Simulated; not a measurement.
Lattice thermal conductivity (direction average) of CaO in the rock salt structure from the linearised phonon Boltzmann equation (three-phonon plus isotope scattering), PBEsol density-functional theory (plane waves, PAW); third-order constants from a 128-atom supercell out to 5.0 Å, harmonic mesh 8×8×8, k mesh 8×8×8, scattering mesh 19×19×19.

```json
[
 {"T (K)": "200", "κ (W/m/K)": "40.1"},
 {"T (K)": "250", "κ (W/m/K)": "31.5"},
 {"T (K)": "300", "κ (W/m/K)": "26.1"},
 {"T (K)": "400", "κ (W/m/K)": "?"},
 {"T (K)": "500", "κ (W/m/K)": "15.7"},
 {"T (K)": "600", "κ (W/m/K)": "13.2"},
 {"T (K)": "800", "κ (W/m/K)": "9.98"},
 {"T (K)": "1000", "κ (W/m/K)": "8.08"}
]
```

**Question.** Fit a power law y = A x^b to κ (y) against T (x) over the rows shown, predict the withheld row, and say how far to trust it.

**Answer.** With u = ln x and v = ln y, the means are 6.104 and 2.875, Σ(u−ū)(v−v̄) = -2.212 and Σ(u−ū)² = 2.230, so the slope is -0.992 and the intercept 8.931. The largest residual of the fit is 0.67. At x = 400 it predicts 19.8; the computed value is 19.6, so the interpolation misses by +0.2 (+1.1 %). The form of the fit is imposed, not derived, and one withheld row is a single test of it.

Computed at 300 K against measurement: lattice thermal conductivity 26 computed, 27 measured W/(m K) (-3 %; Cormac Toher, Corey Oses, Jose J. Plata et al., Physical Review Materials (2017), arXiv:1611.05714).  

Supercell, cutoff and meshes were set by a common rule and not converged for this crystal in particular.

Whether this phase is the stable one at each condition was not tested.

The program is an electronic-structure code.
